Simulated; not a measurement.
**B2H (quartet): one geometry, many settings at distance B1–B2 = 2.063 Å**

What do other methods and options give for B2H (quartet) at this geometry, and how long do they take?

Computed with an electronic-structure code, Gaussian basis. Level: the settings change from run to run.

22 further runs of the same task are left out: 15 that didn't finish, 7 set aside as unsound or not needed.

## 1. What is computed

The geometry derives from a PBE0/def2-TZVP stationary point (not a proven minimum). One bond is set to the value named and the two fragments are kept rigid.

3 atoms, charge 0, spin multiplicity 4.

Atoms are counted from 1 here; the program's logs count them from 0.

Bond lengths: B1–H3 1.178 Å.

## 2. MP2 on UHF/STO-3G

in.yaml reads:

```yaml
crystal:
  periodic: [false, false, false]
  atoms:
    - {symbol: B, position_ang: [0.000000, 0.000000, 0.294918]}
    - {symbol: B, position_ang: [0.000000, 0.000000, -1.768082]}
    - {symbol: H, position_ang: [0.000000, 0.000000, 1.473165]}
basis:
  gaussian: {orbitals: STO-3G}
magnetization: {spin_polarized: true, initial_magnetization: 3}
correlation: {method: mp2, electrons: all}
output: {forces: true}
```

On the command line:

```bash
dft run in.yaml --threads 1 --pin off --events-out ev --progress --plain --max-ram 2393MiB
```

What it wrote:

```text
Functional definition: HF
  name "HF"
  cite "Fock, Z. Phys. 61, 126 (1930) doi:10.1007/BF01340294"
  parent pbe
  exchange = exact_x
  correlation = 0
138 factors; integrals over basis functions are off by at most 1.7e-4 eV
mean field evaluation 1: about -1330.0462 eV, gradient 7.8e0 eV
mean field evaluation 2: about -1330.0570 eV, gradient 7.8e0 eV
mean field evaluation 4: about -1331.3425 eV, gradient 3.2e0 eV
mean field evaluation 8: about -1331.5938 eV, gradient 1.4e-1 eV
mean field evaluation 16: about -1332.3680 eV, gradient 2.2e0 eV
mean field evaluation 32: about -1332.7470 eV, gradient 2.1e-3 eV
mean field evaluation 64: about -1332.6175 eV, gradient 1.0e0 eV
mean field -1332.74078742 eV, -48.9773205734 hartree, gradient 1.8e-6 eV, S^2 3.795305; 9 other end points of the search recorded, 0 dependent functions left out
reference -1332.74078742 eV, -48.9773205734 hartree; 7, 4 occupied and 4, 7 virtual orbitals, 138 factors
second order -1.06620497 eV of doubles, -0.00000000 eV of singles
the calculation of the forces begins
Total energy: -1333.80699239 eV, -49.0165028834 hartree
Atom 0 at     0.000000     0.000000     0.294918 Å, force    -0.000000     0.000000    -6.399769 eV/Å
Atom 1 at     0.000000     0.000000    -1.768082 Å, force     0.000000    -0.000000     6.770220 eV/Å
Atom 2 at     0.000000     0.000000     1.473165 Å, force     0.000000     0.000000    -0.370450 eV/Å
Dipole moment:    -0.000000    -0.000000    -0.124375 e Å
```

It took 0.15 s on 1 thread of Arm Neoverse V1, shared host.

From the report: ⟨S²⟩ of the determinant 3.795 (pure quartet: 3.75).

## 3. CCSDT(Q) on ROHF/6-31G

in.yaml reads:

```yaml
crystal:
  periodic: [false, false, false]
  atoms:
    - {symbol: B, position_ang: [0.000000, 0.000000, 0.294918]}
    - {symbol: B, position_ang: [0.000000, 0.000000, -1.768082]}
    - {symbol: H, position_ang: [0.000000, 0.000000, 1.473165]}
basis:
  gaussian: {orbitals: 6-31G, fitting: {mean_field: def2-universal-jkfit}, point_charges: [{charge: -0.50, position_ang: [4.065, -0.988, -0.373]}]}
magnetization: {spin_polarized: false, initial_magnetization: 3}
correlation: {method: ccsdt_q, electrons: outside_noble_gas}
```

Same command.

What it wrote, shortened:

```text
Functional definition: HF
  name "HF"
  cite "Fock, Z. Phys. 61, 126 (1930) doi:10.1007/BF01340294"
  parent pbe
[...]
168 factors; integrals over basis functions are off by at most 4.2e-2 eV
[...]
mean field -1351.87627061 eV, -49.6805366104 hartree, gradient 5.9e-9 eV, S^2 3.750000; 10 other end points of the search recorded, 0 dependent functions left out
[...]
determinant -1351.87627061 eV, -49.6805366104 hartree, with singles and doubles -1354.81915303 eV, -49.7886855446 hartree
determinant -1351.86109526 eV, -49.6799789263 hartree, with singles and doubles -1354.81799655 eV, -49.7886430445 hartree
determinant -1351.68830108 eV, -49.6736288574 hartree, with singles and doubles -1354.82289604 eV, -49.7888230976 hartree
determinant -1350.88024614 eV, -49.6439333861 hartree, with singles and doubles -1353.05818772 eV, -49.7239712628 hartree
[...]
determinant -1348.77201513 eV, -49.5664573255 hartree, with singles and doubles -1352.32779050 eV, -49.6971296601 hartree
determinant -1351.87627061 eV, -49.6805366104 hartree, with singles and doubles -1354.82533139 eV, -49.7889125950 hartree
determinant -1351.86109526 eV, -49.6799789263 hartree, with singles and doubles -1354.82425957 eV, -49.7888732064 hartree
determinant -1351.68830108 eV, -49.6736288574 hartree, with singles and doubles -1354.82208329 eV, -49.7887932295 hartree
2 core orbitals not correlated: weight in the atoms' cores, before any rotation towards them, 1.000 or more for the frozen orbitals, at most 0.000 for the correlated occupied ones
reference -1351.68830108 eV, -49.6736288574 hartree; 5, 2 occupied and 13, 16 virtual orbitals, 168 factors
second order -2.31956689 eV of doubles, -0.02128490 eV of singles
cycle   1  -2.71973533 eV  change   -3.8e-1 eV  update   1.0e-1
[...]
cycle  18  -3.30631653 eV  change   -2.9e-7 eV  update   6.4e-7
perturbative correction -0.02246942 eV, -0.0008257360 hartree
Total energy: -1355.01708703 eV, -49.7959594849 hartree
```

Run time: 1.5 s. Hardware: 1 thread of Arm Neoverse V1, shared host.

From the report: correlation -3.3288 eV; T1 0.071; largest double amplitude 0.19.

## 4. BCCD/STO-3G

in.yaml reads:

```yaml
crystal:
  periodic: [false, false, false]
  atoms:
    - {symbol: B, position_ang: [0.000000, 0.000000, 0.294918]}
    - {symbol: B, position_ang: [0.000000, 0.000000, -1.768082]}
    - {symbol: H, position_ang: [0.000000, 0.000000, 1.473165]}
basis:
  gaussian: {orbitals: STO-3G}
magnetization: {spin_polarized: true, initial_magnetization: 3}
hamiltonian: {xc: {name: PBE}}
correlation: {method: bccd, electrons: outside_noble_gas}
```

The command is unchanged.

What it wrote, shortened:

```text
Functional definition: PBE
  name "PBE"
  cite "Perdew, Burke & Ernzerhof, Phys. Rev. Lett. 77, 3865 (1996) doi:10.1103/PhysRevLett.77.3865"
  parent pbe
[...]
138 factors; integrals over basis functions are off by at most 1.7e-4 eV
[...]
mean field -1339.40853439 eV, -49.2223557552 hartree, gradient 1.8e-7 eV, S^2 3.756709; 0 other end points of the search recorded, 0 dependent functions left out
2 core orbitals not correlated: weight in the atoms' cores, before any rotation towards them, 1.000 or more for the frozen orbitals, at most 0.000 for the correlated occupied ones
reference -1331.43339581 eV, -48.9292748180 hartree; 5, 2 occupied and 4, 7 virtual orbitals, 138 factors
second order -2.97567163 eV of doubles, -0.06275450 eV of singles
cycle   1  -3.06004083 eV  change   -7.7e-1 eV  update   9.0e-2
[...]
cycle  14  -3.61250538 eV  change   -2.5e-7 eV  update   1.9e-6
WARN: the results are in doubt because among natural orbitals full CI differs from the method by -0.195 eV
Total energy: -1335.04590119 eV, -49.0620319420 hartree
In doubt: among natural orbitals full CI differs from the method by -0.195 eV
```

Wall time 0.66 s (1 thread of Arm Neoverse V1, shared host).

From the report: ⟨S²⟩ of the determinant 3.757 (pure quartet: 3.75); correlation -3.6125 eV; largest double amplitude 0.27. The program marks this result as in doubt; its last lines say why.

## 5. BCCD(T)/6-31G

in.yaml reads:

```yaml
crystal:
  periodic: [false, false, false]
  atoms:
    - {symbol: B, position_ang: [0.000000, 0.000000, 0.294918]}
    - {symbol: B, position_ang: [0.000000, 0.000000, -1.768082]}
    - {symbol: H, position_ang: [0.000000, 0.000000, 1.473165]}
basis:
  gaussian: {orbitals: 6-31G}
magnetization: {spin_polarized: false, initial_magnetization: 3}
hamiltonian: {xc: {name: r2SCAN}}
correlation: {method: bccd_t, electrons: valence}
output: {forces: true}
```

Same command.

What it wrote, shortened:

```text
Functional definition: r2SCAN
  name "r2SCAN"
  cite "Furness, Kaplan, Ning, Perdew & Sun, J. Phys. Chem. Lett. 11, 8208 (2020) doi:10.1021/acs.jpclett.0c02405"
  cite "Furness, Kaplan, Ning, Perdew & Sun, J. Phys. Chem. Lett. 11, 9248 (2020) doi:10.1021/acs.jpclett.0c03077"
  parent r2scan
[...]
284 factors; integrals over basis functions are off by at most 2.5e-4 eV
[...]
mean field -1359.84244505 eV, -49.9732881214 hartree, gradient 3.7e-6 eV, S^2 3.750000; 2 other end points of the search recorded, 0 dependent functions left out
[...]
2 core orbitals not correlated: weight in the atoms' cores, before any rotation towards them, 1.000 or more for the frozen orbitals, at most 0.000 for the correlated occupied ones
reference -1351.41647383 eV, -49.6636393904 hartree; 5, 2 occupied and 13, 16 virtual orbitals, 284 factors
second order -2.71462757 eV of doubles, -0.20500365 eV of singles
cycle   1  -3.15607770 eV  change   -3.0e-1 eV  update   7.0e-2
[...]
cycle  14  -3.37641179 eV  change    9.7e-7 eV  update   4.9e-7
perturbative correction -0.14178977 eV, -0.0052106780 hartree
WARN: these amplitudes may be one of several solutions (largest doubles amplitude 0.17, level shift 0.37 eV)
[...]
Total energy: -1354.93467540 eV, -49.7929309131 hartree
Atom 0 at     0.000000     0.000000     0.294918 Å, force     0.000000     0.000000    -5.422889 eV/Å
Atom 1 at     0.000000     0.000000    -1.768082 Å, force    -0.000000    -0.000000     4.943589 eV/Å
Atom 2 at     0.000000     0.000000     1.473165 Å, force     0.000000    -0.000000     0.479300 eV/Å
Dipole moment:     0.000000     0.000000     0.067261 e Å
```

It took 2.2 s on 1 thread of Arm Neoverse V1, shared host.

From the report: correlation -3.5182 eV; largest double amplitude 0.17. The report flags that the cluster equations may have other roots.

## 6. HF/def2-SVP

in.yaml reads:

```yaml
crystal:
  periodic: [false, false, false]
  atoms:
    - {symbol: B, position_ang: [0.000000, 0.000000, 0.294918]}
    - {symbol: B, position_ang: [0.000000, 0.000000, -1.768082]}
    - {symbol: H, position_ang: [0.000000, 0.000000, 1.473165]}
basis:
  gaussian: {orbitals: def2-SVP}
magnetization: {spin_polarized: true, initial_magnetization: 3}
hamiltonian: {xc: hf}
output: {orbitals: {seedname: orbitals}}
```

Launched as before.

What it wrote:

```text
Functional definition: HF
  name "HF"
  cite "Fock, Z. Phys. 61, 126 (1930) doi:10.1007/BF01340294"
  parent pbe
  exchange = exact_x
  correlation = 0
343 factors; integrals over basis functions are off by at most 8.5e-4 eV
mean field evaluation 1: about -1349.4910 eV, gradient 8.4e0 eV
mean field evaluation 2: about -1349.4927 eV, gradient 8.4e0 eV
mean field evaluation 4: about -1350.8124 eV, gradient 2.5e0 eV
mean field evaluation 8: about -1351.0421 eV, gradient 3.3e-1 eV
mean field evaluation 16: about -1351.0679 eV, gradient 6.0e-3 eV
mean field evaluation 32: about -1350.2595 eV, gradient 7.7e-1 eV
mean field -1351.28046019 eV, -49.6586409813 hartree, gradient 2.6e-5 eV, S^2 3.777603; 1 other end points of the search recorded, 0 dependent functions left out
reference -1351.28046019 eV, -49.6586409813 hartree; 7, 4 occupied and 26, 29 virtual orbitals, 343 factors
Total energy: -1351.28046019 eV, -49.6586409813 hartree
```

It took 0.21 s on 1 thread of Arm Neoverse V1, shared host.

From the report: ⟨S²⟩ of the determinant 3.778 (pure quartet: 3.75).

## 7. MP2 on UHF/cc-pVDZ

Edit in.yaml of step 6 so:

```diff
@@ -7,5 +7,4 @@
 basis:
-  gaussian: {orbitals: def2-SVP}
+  gaussian: {orbitals: cc-pVDZ}
 magnetization: {spin_polarized: true, initial_magnetization: 3}
-hamiltonian: {xc: hf}
-output: {orbitals: {seedname: orbitals}}
+correlation: {method: mp2, electrons: outside_noble_gas}
```

The command is unchanged.

What it wrote:

```text
Functional definition: HF
  name "HF"
  cite "Fock, Z. Phys. 61, 126 (1930) doi:10.1007/BF01340294"
  parent pbe
  exchange = exact_x
  correlation = 0
310 factors; integrals over basis functions are off by at most 8.0e-4 eV
mean field evaluation 1: about -1350.8196 eV, gradient 8.4e0 eV
mean field evaluation 2: about -1350.8208 eV, gradient 8.4e0 eV
mean field evaluation 4: about -1352.1109 eV, gradient 2.4e0 eV
mean field evaluation 8: about -1352.3064 eV, gradient 2.5e-1 eV
mean field evaluation 16: about -1352.3209 eV, gradient 4.4e-3 eV
mean field evaluation 32: about -1351.5191 eV, gradient 9.2e-2 eV
mean field -1352.53068419 eV, -49.7045858658 hartree, gradient 4.3e-6 eV, S^2 3.783073; 3 other end points of the search recorded, 0 dependent functions left out
2 core orbitals not correlated: weight in the atoms' cores, before any rotation towards them, 1.000 or more for the frozen orbitals, at most 0.000 for the correlated occupied ones
reference -1352.53068419 eV, -49.7045858658 hartree; 5, 2 occupied and 26, 29 virtual orbitals, 310 factors
second order -2.70817855 eV of doubles, -0.00000000 eV of singles
Total energy: -1355.23886275 eV, -49.8041095920 hartree
```

It took 0.21 s on 1 thread of Arm Neoverse V1, shared host.

From the report: ⟨S²⟩ of the determinant 3.783 (pure quartet: 3.75).

## 8. CISD/STO-3G

in.yaml reads:

```yaml
crystal:
  periodic: [false, false, false]
  atoms:
    - {symbol: B, position_ang: [0.000000, 0.000000, 0.294918]}
    - {symbol: B, position_ang: [0.000000, 0.000000, -1.768082]}
    - {symbol: H, position_ang: [0.000000, 0.000000, 1.473165]}
basis:
  gaussian: {orbitals: STO-3G}
magnetization: {spin_polarized: false, initial_magnetization: 3}
correlation: {active_space: {ras: {orbitals: [4, 3, 4], electrons: 11, max_holes: 2, max_particles: 2}, fixed_orbitals: true}}
output: {forces: true}
```

Launched as before.

What it wrote, shortened:

```text
Functional definition: HF
  name "HF"
  cite "Fock, Z. Phys. 61, 126 (1930) doi:10.1007/BF01340294"
  parent pbe
[...]
138 factors; integrals over basis functions are off by at most 1.7e-4 eV
[...]
mean field -1332.54269807 eV, -48.9700409243 hartree, gradient 1.5e-6 eV, S^2 3.750000; 9 other end points of the search recorded, 0 dependent functions left out
reference -1332.54269807 eV, -48.9700409243 hartree; 7, 4 occupied and 4, 7 virtual orbitals, 138 factors
state -1334.85955505 eV, -49.0551838477 hartree
[...]
Total energy: -1334.85955505 eV, -49.0551838477 hartree
Atom 0 at     0.000000     0.000000     0.294918 Å, force     0.000000    -0.000000    -6.935286 eV/Å
Atom 1 at     0.000000     0.000000    -1.768082 Å, force     0.000000     0.000000     7.092009 eV/Å
Atom 2 at     0.000000     0.000000     1.473165 Å, force    -0.000000     0.000000    -0.156723 eV/Å
Dipole moment:     0.000000     0.000000    -0.081992 e Å
```

Run time: 0.48 s. Hardware: 1 thread of Arm Neoverse V1, shared host.

From the report: 956 determinants.

## 9. BCCD on UHF/STO-3G

in.yaml reads:

```yaml
crystal:
  periodic: [false, false, false]
  atoms:
    - {symbol: B, position_ang: [0.000000, 0.000000, 0.294918]}
    - {symbol: B, position_ang: [0.000000, 0.000000, -1.768082]}
    - {symbol: H, position_ang: [0.000000, 0.000000, 1.473165]}
basis:
  gaussian: {orbitals: STO-3G}
magnetization: {spin_polarized: true, initial_magnetization: 3}
correlation: {method: bccd, electrons: all, diis_vectors: 1}
```

Same command.

What it wrote, shortened:

```text
Functional definition: HF
  name "HF"
  cite "Fock, Z. Phys. 61, 126 (1930) doi:10.1007/BF01340294"
  parent pbe
[...]
138 factors; integrals over basis functions are off by at most 1.7e-4 eV
[...]
mean field -1332.74078742 eV, -48.9773205734 hartree, gradient 1.8e-6 eV, S^2 3.795305; 11 other end points of the search recorded, 0 dependent functions left out
determinant -1332.74078742 eV, -48.9773205734 hartree, with singles and doubles -1335.08610155 eV, -49.0635092780 hartree
determinant -1332.04253649 eV, -48.9516603252 hartree, with singles and doubles -1333.59620251 eV, -49.0087564982 hartree
determinant -1331.64275354 eV, -48.9369685728 hartree, with singles and doubles -1335.11954669 eV, -49.0647383643 hartree
determinant -1332.74078742 eV, -48.9773205734 hartree, with singles and doubles -1335.15037506 eV, -49.0658712860 hartree
determinant -1332.04253649 eV, -48.9516603252 hartree, with singles and doubles -1333.59808585 eV, -49.0088257096 hartree
determinant -1331.64275354 eV, -48.9369685728 hartree, with singles and doubles -1335.10015476 eV, -49.0640257241 hartree
reference -1332.74078742 eV, -48.9773205734 hartree; 7, 4 occupied and 4, 7 virtual orbitals, 138 factors
second order -1.06620497 eV of doubles, -0.00000000 eV of singles
cycle   1  -2.82524747 eV  change   -4.2e-1 eV  update   1.7e-1
[...]
cycle  42  -2.35069797 eV  change   -3.7e-6 eV  update   3.9e-6
Total energy: -1335.09148539 eV, -49.0637071305 hartree
```

Run time: 0.72 s. Hardware: 1 thread of Arm Neoverse V1, shared host.

From the report: ⟨S²⟩ of the determinant 3.795 (pure quartet: 3.75); correlation -2.3507 eV; largest double amplitude 0.27.

## 10. CCSD on UHF/6-31++G**

Edit in.yaml of step 9 so:

```diff
@@ -7,4 +7,4 @@
 basis:
-  gaussian: {orbitals: STO-3G}
+  gaussian: {orbitals: "6-31++G**"}
 magnetization: {spin_polarized: true, initial_magnetization: 3}
-correlation: {method: bccd, electrons: all, diis_vectors: 1}
+correlation: {method: ccsd, electrons: outside_noble_gas}
```

Same command.

What it wrote, shortened:

```text
Functional definition: HF
  name "HF"
  cite "Fock, Z. Phys. 61, 126 (1930) doi:10.1007/BF01340294"
  parent pbe
[...]
387 factors; integrals over basis functions are off by at most 1.1e-3 eV
[...]
mean field -1352.42749348 eV, -49.7007936770 hartree, gradient 2.8e-6 eV, S^2 3.782235; 6 other end points of the search recorded, 0 dependent functions left out
determinant -1352.42749348 eV, -49.7007936770 hartree, with singles and doubles -1356.17652581 eV, -49.8385680740 hartree
determinant -1352.21626718 eV, -49.6930312536 hartree, with singles and doubles -1356.19872593 eV, -49.8393839133 hartree
determinant -1351.41011716 eV, -49.6634057869 hartree, with singles and doubles -1354.46803607 eV, -49.7757822341 hartree
determinant -1349.36117994 eV, -49.5881087328 hartree, with singles and doubles -1353.71841271 eV, -49.7482340837 hartree
determinant -1352.42749348 eV, -49.7007936770 hartree, with singles and doubles -1356.20190390 eV, -49.8395007015 hartree
determinant -1352.21626718 eV, -49.6930312536 hartree, with singles and doubles -1356.20877089 eV, -49.8397530588 hartree
2 core orbitals not correlated: weight in the atoms' cores, before any rotation towards them, 1.000 or more for the frozen orbitals, at most 0.000 for the correlated occupied ones
reference -1352.21626718 eV, -49.6930312536 hartree; 5, 2 occupied and 37, 40 virtual orbitals, 387 factors
second order -3.27773886 eV of doubles, -0.00000000 eV of singles
cycle   1  -3.99250520 eV  change   -1.5e-6 eV  update   2.7e-6
Total energy: -1356.20877237 eV, -49.8397531134 hartree
```

Run time: 1.9 s. Hardware: 1 thread of Arm Neoverse V1, shared host.

From the report: ⟨S²⟩ of the determinant 3.775 (pure quartet: 3.75); correlation -3.9925 eV; T1 0.039; largest double amplitude 0.14.

## 11. All runs side by side

Where basis and cores are those of an earlier FCI/6-31G run (-1355.0346 eV), and the state is the same kind, the miss against it is given. † marks a result that the program doubts.

| level | correlated | functions | energy (eV) | from FCI (meV) | time |
| --- | --- | --- | --- | --- | --- |
| MP2 on UHF/STO-3G | all | 11 | -1333.8070 |  | 0.15 s |
| CCSDT(Q) on ROHF/6-31G (beside a point charge) | outside noble gas | 20 | -1355.0171 |  | 1.5 s |
| BCCD/STO-3G (on PBE orbitals) † | outside noble gas | 11 | -1335.0459 |  | 0.66 s |
| BCCD(T)/6-31G (on r2SCAN orbitals) † | valence | 20 | -1354.9347 | 100.0 | 2.2 s |
| HF/def2-SVP |  | 33 | -1351.2805 |  | 0.21 s |
| MP2 on UHF/cc-pVDZ | outside noble gas | 33 | -1355.2389 |  | 0.21 s |
| CISD/STO-3G | all | 11 | -1334.8596 |  | 0.48 s |
| BCCD on UHF/STO-3G | all | 11 | -1335.0915 |  | 0.72 s |
| CCSD on UHF/6-31++G** | outside noble gas | 44 | -1356.2088 |  | 1.9 s |

## 12. Outcome

```
quantity                                        value
    runs                                            9
quickest                    MP2 on UHF/STO-3G, 0.15 s
 slowest  BCCD(T)/6-31G (on r2SCAN orbitals) †, 2.2 s
```

What this shows: Total energies in different bases, with other cores or another treatment of relativity can't be set against each other. BCCD(T)/6-31G (on r2SCAN orbitals) † took 14 times as long as MP2 on UHF/STO-3G; the jobs differ in more than the method. Cores frozen from Kohn-Sham orbitals shift the total energy.
